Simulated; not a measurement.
# Data sheet: CuI (DFT)

CuI:
```
CELL_PARAMETERS angstrom
      0.00000     2.96934     2.96934
      2.96934     0.00000     2.96934
      2.96934     2.96934     0.00000
ATOMIC_POSITIONS crystal
  Cu 0.75000 0.75000 0.75000
  I  0.00000 0.00000 0.00000
```

Space group F-43m (No. 216), zinc blende; conventional cell a = 5.939 Å, b = 5.939 Å, c = 5.939 Å, α = 90.00°, β = 90.00°, γ = 90.00°.

Method: PBEsol in a plane-wave PAW code. The cell and atoms are relaxed at this level. Other levels are named where they apply.

Cell and energy:

```
Quantity                                                       Value
-----------------------------------------------------  -------------
Volume per atom                                             26.18 Å³
Density                                                   6.04 g/cm³
Formation energy from the elements (no fitted shifts)  -0.11 eV/atom
```

Electronic structure:

```
Property                                                                                          Value
--------------------------------------------  ---------------------------------------------------------
Band gap                                                                               1.17 eV (direct)
Valence-band maximum                                                                               at Γ
Conduction-band minimum                                                                            at Γ
Electron effective mass                                                             0.14 mₑ (isotropic)
Hole effective mass, band 1 of 3 at the edge    0.64 along [100], 3.0 along [110], 1.3 along [111] (mₑ)
Hole effective mass, band 2 of 3 at the edge   0.64 along [100], 0.64 along [110], 1.3 along [111] (mₑ)
Hole effective mass, band 3 of 3 at the edge  0.20 along [100], 0.16 along [110], 0.15 along [111] (mₑ)
HSE06 gap on the PBEsol cell                                                                    2.76 eV
Gap with spin–orbit coupling                                                                    1.00 eV
```

Mechanics:

```
Property                                                                                     Result
-----------------------------------------------------------  --------------------------------------
Bulk modulus (Birch–Murnaghan fit)                                                         49.4 GPa
Pressure derivative B′                                                                          5.2
Elastic constants (relaxed ions, GPa)                            C11 = 62.5, C12 = 43.0, C44 = 24.1
Mechanical stability                                         stable (all eigenvalues of C positive)
Hill bulk and shear moduli                                                        49.5 and 16.8 GPa
Young's modulus                                                                            45.2 GPa
Poisson's ratio                                                                                0.35
Debye temperature from the elastic constants                                                  188 K
Piezoelectric stress constants (proper, relaxed ions, C/m²)                  e14 = e25 = e36 = 0.06
```

Dielectric response:

```
Property                                                                Value
--------------------------------------------------------  -------------------
Electronic dielectric constant ε∞ (DFPT)                                 6.70
Static dielectric constant ε0 (ions relaxed, cell fixed)                 7.77
Born charges (a third of the trace)                       Cu +1.00, I -1.00 e
Largest static χ(2) component                                         11 pm/V
```

Phonons:

```
Item                                                                       Value
--------------------------------------------------  ----------------------------
Highest zone-centre frequency (without LO–TO term)                      145 cm⁻¹
Zone-centre stability                                     no imaginary mode at Γ
Dynamical stability on the path                     stable (no imaginary branch)
Zero-point energy                                                  20.2 meV/atom
Vibrational entropy at 300 K                             44.7 J/(K·mol of atoms)
```

Measured values beside these (the calculation is for a static lattice, so differences also hold thermal and zero-point effects unless the basis says static lattice):

```tsv
quantity	measured	PBEsol	basis and source
gap (eV)	3.12	1.17 (1.00 with spin–orbit coupling); HSE06 2.76	temperature not stated; as given in arXiv:2211.14644
a (Å)	6.053	5.939	temperature not stated; as given in arXiv:2305.18931
B₀ (GPa)	36.6	49.4	temperature not stated; as given in Abhijith M. Gopakumar, M. K. Gupta, R. Mittal et al., Physical Chemistry Chemical Physics (2017), arXiv:1612.07068
ε∞	4.84	6.70	temperature not stated; square of the low-frequency refractive index; as given in Yuwei Li, Jifeng Sun, David J. Singh, Physical Review Materials (2018), arXiv:1803.04771
ΔH_f (eV/atom)	-0.35	-0.11	room temperature; 298 K; as given in Amanda Wang, Ryan Kingsbury, Matthew McDermott et al., Scientific Reports (2021), doi:10.1038/s41598-021-94550-5
```

Symmetry was held in the PBEsol relaxation. The run is not spin-polarised. Signs of piezoelectric constants follow the polarity of the cell as given. The references are the lowest solids computed at this level, not always the standard phases. Scalar-relativistic: spin–orbit coupling is off unless named, which matters more the heavier the elements.

Potentials: the earlier of the program's two PAW sets. The files were generated under PBE; for other functionals the program regenerates the frozen cores, and for LDA and PBEsol the local potential too.
